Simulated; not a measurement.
# The magnesium atom (singlet): density functionals in def2-TZVPD

Aim: run the magnesium atom (singlet) with a set of functionals in one basis and compare levels, spin and time.

Computed with an electronic-structure code, Gaussian basis. Level: def2-TZVPD, all electrons in the functionals, frozen cores in the correlation of double hybrids and RPA.

The runs, in order: SPW92, PBE, BLYP, revPBE, r2SCAN, B97M-V, PBE0, B3LYP, r2SCANh, r2SCAN0, BHLYP, CAM-B3LYP, wB97X-V, wB97M-V, HSE06, B2PLYP, PBE-QIDH, RPA-PBE.

**1. The atom**

A free atom, in its lowest state of this spin that the program finds.

1 atom, charge 0, spin multiplicity 1.

No dispersion term is added; B97M-V, wB97X-V, wB97M-V hold VV10 nonlocal correlation. B3LYP takes the VWN-RPA correlation. HSE06 is the plane-wave form.

**2. SPW92 (restricted)**

File in.yaml:

```yaml
crystal:
  periodic: [false, false, false]
  atoms:
    - {symbol: Mg, position_ang: [0.000000, 0.000000, 0.000000]}
basis:
  gaussian: {orbitals: def2-TZVPD}
hamiltonian: {xc: {name: SPW92}}
```

Command:

```console
$ dft run in.yaml --threads 1 --pin off --events-out ev --progress --plain --max-ram 2393MiB
```

Standard output:

```text
Functional definition: SPW92
  name "SPW92"
  cite "Dirac, Proc. Camb. Phil. Soc. 26, 376 (1930) doi:10.1017/S0305004100016108"
  cite "Slater, Phys. Rev. 81, 385 (1951) doi:10.1103/PhysRev.81.385"
  cite "Perdew & Wang, Phys. Rev. B 45, 13244 (1992) doi:10.1103/PhysRevB.45.13244"
  exchange = slater_x
  correlation = pw_c
251 factors; their error is unknown
mean field evaluation 1: about -5418.2967 eV, gradient 5.0e0 eV
mean field evaluation 2: about -5418.3064 eV, gradient 3.5e0 eV
mean field evaluation 4: about -5418.3162 eV, gradient 6.6e-2 eV
mean field evaluation 8: about -5418.3058 eV, gradient 5.0e-6 eV
mean field -5418.30583345 eV, -199.1190667198 hartree, gradient 5.0e-6 eV, S^2 0.000000; 0 other end points of the search recorded, 0 dependent functions left out
reference -5418.30585727 eV, -199.1190675950 hartree; 6, 6 occupied and 29, 29 virtual orbitals, 251 factors
Total energy: -5418.30585727 eV, -199.1190675950 hartree
```

Run time: 0.18 s. Hardware: 1 thread of AMD EPYC 7R43, shared host.

**3. PBE (restricted)**

in.yaml, as its differences from that of step 2:

```diff
@@ -6,2 +6,3 @@
   gaussian: {orbitals: def2-TZVPD}
-hamiltonian: {xc: {name: SPW92}}
+hamiltonian: {xc: {name: PBE}}
+output: {orbitals: {seedname: orbitals}}
```

Launched as before.

Standard output:

```text
Functional definition: PBE
  name "PBE"
  cite "Perdew, Burke & Ernzerhof, Phys. Rev. Lett. 77, 3865 (1996) doi:10.1103/PhysRevLett.77.3865"
  parent pbe
  parameter kappa = 0.804
  parameter beta = 0.06672455060314922
  exchange = pbe_x(kappa = kappa, mu = beta*pi^2/3)
  correlation = pbe_c(beta = beta)
251 factors; their error is unknown
mean field evaluation 1: about -5440.7282 eV, gradient 3.1e0 eV
mean field evaluation 2: about -5440.7324 eV, gradient 2.1e0 eV
mean field evaluation 4: about -5440.7360 eV, gradient 4.7e-2 eV
mean field evaluation 8: about -5440.7257 eV, gradient 1.1e-5 eV
mean field -5440.72565366 eV, -199.9429799156 hartree, gradient 1.1e-5 eV, S^2 0.000000; 0 other end points of the search recorded, 0 dependent functions left out
reference -5440.72567833 eV, -199.9429808224 hartree; 6, 6 occupied and 29, 29 virtual orbitals, 251 factors
Total energy: -5440.72567833 eV, -199.9429808224 hartree
```

It took 0.24 s on 1 thread of AMD EPYC 7R43, shared host.

**4. BLYP (restricted)**

File in.yaml:

```yaml
crystal:
  periodic: [false, false, false]
  atoms:
    - {symbol: Mg, position_ang: [0.000000, 0.000000, 0.000000]}
basis:
  gaussian: {orbitals: def2-TZVPD}
hamiltonian: {xc: {name: BLYP}}
```

Same command.

Standard output:

```text
Functional definition: BLYP
  name "BLYP"
  cite "Becke, Phys. Rev. A 38, 3098 (1988) doi:10.1103/PhysRevA.38.3098"
  cite "Lee, Yang & Parr, Phys. Rev. B 37, 785 (1988) doi:10.1103/PhysRevB.37.785"
  parameter beta = 0.0042
  parameter a = 0.04918
  parameter b = 0.132
  parameter c = 0.2533
  parameter d = 0.349
  exchange = b88_x(beta = beta)
  correlation = lyp_c(a = a, b = b, c = c, d = d)
251 factors; their error is unknown
mean field evaluation 1: about -5444.4047 eV, gradient 3.2e0 eV
mean field evaluation 2: about -5444.4100 eV, gradient 2.2e0 eV
mean field evaluation 4: about -5444.4137 eV, gradient 6.9e-2 eV
mean field evaluation 8: about -5444.4033 eV, gradient 3.0e-5 eV
mean field -5444.40333444 eV, -200.0781321914 hartree, gradient 3.0e-5 eV, S^2 0.000000; 0 other end points of the search recorded, 0 dependent functions left out
reference -5444.40352309 eV, -200.0781391244 hartree; 6, 6 occupied and 29, 29 virtual orbitals, 251 factors
Total energy: -5444.40352309 eV, -200.0781391244 hartree
```

Run time: 0.27 s. Hardware: 1 thread of AMD EPYC 7R43, shared host.

**5. revPBE (restricted)**

in.yaml, as its differences from that of step 4:

```diff
@@ -6,2 +6,2 @@
   gaussian: {orbitals: def2-TZVPD}
-hamiltonian: {xc: {name: BLYP}}
+hamiltonian: {xc: {name: revPBE}}
```

The command is unchanged.

Standard output:

```text
Functional definition: revPBE
  name "revPBE"
  cite "Zhang & Yang, Phys. Rev. Lett. 80, 890 (1998) doi:10.1103/PhysRevLett.80.890"
  cite "Perdew, Burke & Ernzerhof, Phys. Rev. Lett. 77, 3865 (1996) doi:10.1103/PhysRevLett.77.3865"
  parameter kappa = 1.245
  parameter beta = 0.06672455060314922
  exchange = pbe_x(kappa = kappa, mu = beta*pi^2/3)
  correlation = pbe_c(beta = beta)
251 factors; their error is unknown
mean field evaluation 1: about -5442.9348 eV, gradient 2.7e0 eV
mean field evaluation 2: about -5442.9380 eV, gradient 1.8e0 eV
mean field evaluation 4: about -5442.9407 eV, gradient 3.7e-2 eV
mean field evaluation 8: about -5442.9303 eV, gradient 8.2e-6 eV
mean field -5442.93033094 eV, -200.0240003113 hartree, gradient 8.2e-6 eV, S^2 0.000000; 0 other end points of the search recorded, 0 dependent functions left out
reference -5442.93036150 eV, -200.0240014344 hartree; 6, 6 occupied and 29, 29 virtual orbitals, 251 factors
Total energy: -5442.93036150 eV, -200.0240014344 hartree
```

Wall time 0.24 s (1 thread of AMD EPYC 7R43, shared host).

**6. r2SCAN (restricted)**

in.yaml, as its differences from that of step 5:

```diff
@@ -6,2 +6,2 @@
   gaussian: {orbitals: def2-TZVPD}
-hamiltonian: {xc: {name: revPBE}}
+hamiltonian: {xc: {name: r2SCAN}}
```

Same command.

Standard output:

```text
Functional definition: r2SCAN
  name "r2SCAN"
  cite "Furness, Kaplan, Ning, Perdew & Sun, J. Phys. Chem. Lett. 11, 8208 (2020) doi:10.1021/acs.jpclett.0c02405"
  cite "Furness, Kaplan, Ning, Perdew & Sun, J. Phys. Chem. Lett. 11, 9248 (2020) doi:10.1021/acs.jpclett.0c03077"
  parent r2scan
  parameter k0 = 0.174
  parameter k1 = 0.065
  parameter a1 = 4.9479
  exchange = r2scan_x(k0 = k0, k1 = k1, a1 = a1)
  correlation = r2scan_c
251 factors; their error is unknown
mean field evaluation 1: about -5443.1905 eV, gradient 1.2e0 eV
mean field evaluation 2: about -5443.1912 eV, gradient 7.2e-1 eV
mean field evaluation 4: about -5443.1812 eV, gradient 1.8e-2 eV
mean field evaluation 8: about -5443.1812 eV, gradient 2.6e-5 eV
mean field -5443.18123909 eV, -200.0332210160 hartree, gradient 2.6e-5 eV, S^2 0.000000; 0 other end points of the search recorded, 0 dependent functions left out
reference -5443.18124777 eV, -200.0332213350 hartree; 6, 6 occupied and 29, 29 virtual orbitals, 251 factors
Total energy: -5443.18124777 eV, -200.0332213350 hartree
```

It took 0.48 s on 1 thread of AMD EPYC 7R43, shared host.

**7. B97M-V (restricted)**

in.yaml, as its differences from that of step 6:

```diff
@@ -6,2 +6,2 @@
   gaussian: {orbitals: def2-TZVPD}
-hamiltonian: {xc: {name: r2SCAN}}
+hamiltonian: {xc: {name: B97M-V}}
```

Launched as before.

Standard output, cut to the lines that bear on the results:

```text
Functional definition: B97M-V
  name "B97M-V"
  cite "Mardirossian & Head-Gordon, J. Chem. Phys. 142, 074111 (2015) doi:10.1063/1.4907719"
  cite "Becke, J. Chem. Phys. 107, 8554 (1997) doi:10.1063/1.475007"
  cite "Vydrov & Van Voorhis, J. Chem. Phys. 133, 244103 (2010) doi:10.1063/1.3521275"
  # Of w^i u^j: cxij and so on, Table III.
[...]
  gx(w, u) = cx00 + cx01*u + cx02*u^2 + (cx10 + cx11*u)*w
  gss(w, u) = css00 + css02*u^2 + css10*w + (css32*w^3 + css42*w^4)*u^2
  gos(w, u) = cos00 + cos01*u + cos03*u^3 + cos10*w + cos32*w^3*u^2
[...]
      + integral(e_c_pw_mod_opposite_spin*gos(b97_w_opposite, b97_u_opposite)) + vv10(b, c)
251 factors; their error is unknown
[...]
mean field -5442.84015633 eV, -200.0206864554 hartree, gradient 3.6e-5 eV, S^2 0.000000; 0 other end points of the search recorded, 0 dependent functions left out
reference -5442.84019390 eV, -200.0206878361 hartree; 6, 6 occupied and 29, 29 virtual orbitals, 251 factors
Total energy: -5442.84019390 eV, -200.0206878361 hartree
```

Wall time 0.81 s (1 thread of AMD EPYC 7R43, shared host).

**8. PBE0 (restricted)**

in.yaml, as its differences from that of step 7:

```diff
@@ -6,2 +6,3 @@
   gaussian: {orbitals: def2-TZVPD}
-hamiltonian: {xc: {name: B97M-V}}
+hamiltonian: {xc: {name: PBE0}}
+output: {orbitals: {seedname: orbitals}}
```

The command is unchanged.

Standard output:

```text
Functional definition: PBE0
  name "PBE0"
  cite "Adamo & Barone, J. Chem. Phys. 110, 6158 (1999) doi:10.1063/1.478522"
  cite "Perdew, Burke & Ernzerhof, Phys. Rev. Lett. 77, 3865 (1996) doi:10.1103/PhysRevLett.77.3865"
  parent pbe
  parameter a = 0.25
  parameter kappa = 0.804
  parameter beta = 0.06672455060314922
  exchange = (1 - a)*pbe_x(kappa = kappa, mu = beta*pi^2/3) + a*exact_x
  correlation = pbe_c(beta = beta)
262 factors; their error is unknown
mean field evaluation 1: about -5441.1724 eV, gradient 1.6e0 eV
mean field evaluation 2: about -5441.1736 eV, gradient 8.5e-1 eV
mean field evaluation 4: about -5441.2102 eV, gradient 5.8e-2 eV
mean field evaluation 8: about -5441.2102 eV, gradient 4.8e-5 eV
mean field -5441.21019635 eV, -199.9607865310 hartree, gradient 4.8e-5 eV, S^2 0.000000; 0 other end points of the search recorded, 0 dependent functions left out
reference -5441.21021477 eV, -199.9607872082 hartree; 6, 6 occupied and 29, 29 virtual orbitals, 262 factors
Total energy: -5441.21021477 eV, -199.9607872082 hartree
```

Run time: 0.24 s. Hardware: 1 thread of AMD EPYC 7R43, shared host.

**9. B3LYP (restricted)**

File in.yaml:

```yaml
crystal:
  periodic: [false, false, false]
  atoms:
    - {symbol: Mg, position_ang: [0.000000, 0.000000, 0.000000]}
basis:
  gaussian: {orbitals: def2-TZVPD}
hamiltonian: {xc: {name: B3LYP}}
```

Same command.

Standard output:

```text
Functional definition: B3LYP
  name "B3LYP"
  cite "Stephens, Devlin, Chabalowski & Frisch, J. Phys. Chem. 98, 11623 (1994) doi:10.1021/j100096a001"
  cite "Becke, Phys. Rev. A 38, 3098 (1988) doi:10.1103/PhysRevA.38.3098"
  cite "Lee, Yang & Parr, Phys. Rev. B 37, 785 (1988) doi:10.1103/PhysRevB.37.785"
  cite "Vosko, Wilk & Nusair, Can. J. Phys. 58, 1200 (1980) doi:10.1139/p80-159"
  parameter a0 = 0.2
  parameter ax = 0.72
  parameter ac = 0.81
  exchange = (1 - a0 - ax)*slater_x + ax*b88_x + a0*exact_x
  correlation = (1 - ac)*vwn_rpa_c + ac*lyp_c
251 factors; their error is unknown
mean field evaluation 1: about -5444.7384 eV, gradient 2.0e0 eV
mean field evaluation 2: about -5444.7403 eV, gradient 1.1e0 eV
mean field evaluation 4: about -5444.7679 eV, gradient 6.3e-2 eV
mean field evaluation 8: about -5444.7679 eV, gradient 3.9e-5 eV
mean field -5444.76790179 eV, -200.0915297946 hartree, gradient 3.9e-5 eV, S^2 0.000000; 0 other end points of the search recorded, 0 dependent functions left out
reference -5444.76804343 eV, -200.0915349997 hartree; 6, 6 occupied and 29, 29 virtual orbitals, 251 factors
Total energy: -5444.76804343 eV, -200.0915349997 hartree
```

Wall time 0.27 s (1 thread of AMD EPYC 7R43, shared host).

**10. r2SCANh (restricted)**

in.yaml, as its differences from that of step 9:

```diff
@@ -6,2 +6,2 @@
   gaussian: {orbitals: def2-TZVPD}
-hamiltonian: {xc: {name: B3LYP}}
+hamiltonian: {xc: {name: r2SCANh}}
```

Same command.

Standard output, cut to the lines that bear on the results:

```text
Functional definition: r2SCANh
  name "r2SCANh"
  cite "Bursch, Neugebauer, Ehlert & Grimme, J. Chem. Phys. 156, 134105 (2022) doi:10.1063/5.0086040"
  cite "Furness, Kaplan, Ning, Perdew & Sun, J. Phys. Chem. Lett. 11, 8208 (2020) doi:10.1021/acs.jpclett.0c02405"
  cite "Furness, Kaplan, Ning, Perdew & Sun, J. Phys. Chem. Lett. 11, 9248 (2020) doi:10.1021/acs.jpclett.0c03077"
  parent r2scan
[...]
251 factors; their error is unknown
[...]
mean field -5443.13920353 eV, -200.0316762375 hartree, gradient 2.7e-5 eV, S^2 0.000000; 0 other end points of the search recorded, 0 dependent functions left out
reference -5443.13921145 eV, -200.0316765283 hartree; 6, 6 occupied and 29, 29 virtual orbitals, 251 factors
Total energy: -5443.13921145 eV, -200.0316765283 hartree
```

Wall time 0.48 s (1 thread of AMD EPYC 7R43, shared host).

[end of part 1 of 2]
